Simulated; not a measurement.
Rock-salt LiBr was calculated with r²SCAN (plane waves, PAW).

Run with plane-wave cutoff 560 eV, 10×10×10 k mesh, Fermi–Dirac smearing 0.01 eV, scalar-relativistic PAW data made under PBE.

The cell has the measured lattice: a = 5.5010 Å, b = 5.5010 Å, c = 5.5010 Å, α = 90.00°, β = 90.00°, γ = 90.00°.

Problem. Estimate the band gap and width of the whole s-p valence band that the calculation returns.

Solution. 
- band gap: 5.82 eV
- width of the whole s-p valence band: 13.90 eV

Measured, for comparison: band gap 7.6 eV (temperature not stated, not corrected to a static lattice; as tabulated in Abedi et al. (2022), arXiv:2211.14644).

Note: cell and atoms aren't relaxed at this level (pressure -0.3 GPa).

Spin–orbit coupling is not included.

Computing time: very roughly 8 core-seconds.

The program is an electronic-structure code.
